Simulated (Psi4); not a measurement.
**B3LYP/cc-pVTZ (density fitting, sweep point 9) run of C2H6O (SMILES CCO)**

We compute a single-point energy of C2H6O. 

Program for the calculation: Psi4 1.11.

1 further run of the same task is left out (set aside as unsound or not needed).

## 1. The system as given

C2H6O: 9 atoms, total charge 0, spin state singlet. As SMILES, `CCO`. The shape is that of a PBE0-D4/def2-TZVP optimisation. This is one conformer, not always the lowest.

Bond lengths: C1–C2 1.513 Å, C2–O3 1.413 Å, C1–H4 1.093 Å, C1–H5 1.092 Å, C1–H6 1.095 Å, C2–H7 1.093 Å, C2–H8 1.099 Å, O3–H9 0.961 Å. Some angles: C1–C2–O3 112.9°, C1–C2–H7 110.3°, C1–C2–H8 110.2°, O3–C2–H7 105.5°, O3–C2–H8 110.8°, C2–C1–H4 110.8°, C2–C1–H5 110.6°, C2–C1–H6 111.1°, C2–O3–H9 108.2°, H7–C2–H8 107.0°.

## 2. The energy at B3LYP/cc-pVTZ (density fitting, sweep point 9)

c2h6o.dat reads:

```
memory 1.6 GB

molecule molecule1 {
  0 1
  C     -0.536400     0.571600    -0.468400
  C      0.307400    -0.600000    -0.015300
  O      1.205500    -0.261400     1.021600
  H     -1.182000     0.285400    -1.302900
  H      0.097600     1.400900    -0.789000
  H     -1.181600     0.928100     0.340800
  H      0.932300    -0.956600    -0.837500
  H     -0.337800    -1.437600     0.285600
  H      0.695000     0.069600     1.765000
  symmetry c1
}

set {
  basis cc-pVTZ
  scf_type df
  basis_guess true
}

energy("b3lyp")
```

Launch:

```sh
psi4 -i c2h6o.dat -o c2h6o.out -n 1
```

**Question.** What will come out? Wanted: total energy; dipole moment; HOMO energy; LUMO energy; HOMO–LUMO gap.

Computed results:

At B3LYP/cc-pVTZ (density fitting, sweep point 9):

```
     quantity          value
 total energy  -155.10588 Eh
dipole moment         1.59 D
  HOMO energy       -7.52 eV
  LUMO energy        0.77 eV
HOMO–LUMO gap        8.29 eV
```

**Sources of the measured values.**

The OH-stretch overtones were measured at 298 K on vapour in nitrogen at 654 torr, by broadband cavity-enhanced absorption at 1 nm resolution. The fifth overtone (6←0) has two bands, centred at 512.49 and 516.80 nm, and the sixth (7←0) has two at 450.88 and 454.84 nm [3]. The pairs may reflect the trans and gauche conformers. Anharmonicity places these levels roughly 15 to 20 % below the same multiples of the harmonic OH frequency.

In the binding-energy spectrum from electron momentum spectroscopy, the first ionisation band of the gas lies at 10.7 eV and is assigned to the highest occupied orbitals of both conformers [4]. At a resolution of about 1.2 eV it is a value for the conformer mixture, and cannot test the small difference between the two forms.

The lower modes come from ices, so they include a matrix shift of either sign. For ethanol diluted in CO ice at 15 K, infrared transmission gives the CC stretch at 884.7 cm⁻¹, the CH₃ rock at 1084.8 cm⁻¹ and a CH₃ symmetric deformation peak at 1372.1 cm⁻¹ [1].

A band at 1030 cm⁻¹, seen by reflection–absorption infrared spectroscopy at 10 K, is assigned to ν₁₁ of CH₃CH₂¹⁸OH formed in an ice of C₂H₂, ¹⁸O₂ and H [2]. It should be compared only with a calculation for the ¹⁸O species.

Most doubtful is a second peak in CO ice, at 1396.2 cm⁻¹, also tabulated as CH₃ symmetric deformation [1]; CH₂ wagging falls in the same region and may contribute.

Sources

[1] "Infrared spectra of complex organic molecules in astronomically relevant ice matrices. I. Acetaldehyde, ethanol, and dimethyl ether" (2017, arXiv:1712.04796)
[2] "Formation of complex molecules in translucent clouds: Acetaldehyde, vinyl alcohol, ketene, and ethanol via nonenergetic processing of C2H2 ice" (2020, arXiv:2002.06971)
[3] "Absorption cross-sections for the 5th and 6th vibrational overtones in a series of short chained alcohols using incoherent broadband cavity enhanced-absorption spectroscopy (IBBCEAS)" (2024, arXiv:2411.12695)
[4] "Hyperconjugative Effect on the Electronic Wavefunctions of Ethanol" (2008, arXiv:0808.4072)

Time and hardware: the Psi4 run behind this (9 atoms in its input) took 11 s of wall time on one thread of Intel Xeon Platinum 8488C (Sapphire Rapids). The host was shared with other jobs, which can slow a run.
